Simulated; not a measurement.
An input:

Input:
```yaml
crystal:
  lattice:
    - [0.0, 2.8378844246, 2.8378844246]
    - [2.8378844246, 0.0, 2.8378844246]
    - [2.8378844246, 2.8378844246, 0.0]
  atoms:
    - { symbol: Ge, position: [0.5, 0.5, 0.5] }
    - { symbol: Ge, position: [0.75, 0.75, 0.75] }
kpoints:
  mp_grid: { grid: [12, 12, 12] }
  band_path:
    path:
      - [[0.0, 0.0, 0.0], [0.5, 0.0, 0.5], [0.625, 0.25, 0.625]]  # Γ-X-U
      - [[0.375, 0.375, 0.75], [0.0, 0.0, 0.0], [0.5, 0.5, 0.5], [0.5, 0.25, 0.75], [0.5, 0.0, 0.5]]  # K-Γ-L-W-X
    npoints: 18
basis: { xc_grid: 2 }
hamiltonian:
  xc: pbesol
  pseudopotentials: { paw: { folder: ./paw }, kind: paw }
scf:
  n_extra_bands: 8
  convergence: { dr2_threshold: 0.0000000001 }
  occupations: { method: gaussian, width: 0.05 }
checkpoint: { write: metal.run }
output:
  forces: true
  stress: true
  eigenvalues: true
  cutoff_correction: 700 eV
  dos:
    e_range: [-15.0, 12.0]
    de: 0.05
    nscf_kmesh: { grid: [19, 19, 19] }
    projected: { site_lists: { cell: [Ge] } }
```

Question: How many symmetry operations and irreducible k-points will the run report?

Answer: 48 operations, 72 of 1728 k-points.

Question: With a cutoff of 420 eV, how many plane waves at Γ?

Answer: 893.

It took roughly 13 core-seconds on shared server cores.

Space group Fd-3m (diamond). The PBEsol relaxation kept the symmetry of its start. The measured gap is 0.79 eV (static lattice; measured zero-point renormalisation of 52 meV added back; as given in Anna Miglio, Véronique Brousseau-Couture, Emile Godbout et al., npj Computational Materials (2020), arXiv:2011.12765), which this level misses.

Potentials: the earlier of the program's two PAW sets. The files were generated under PBE; for other functionals the program regenerates the frozen cores, and for LDA and PBEsol the local potential too.

The program is a plane-wave DFT code.
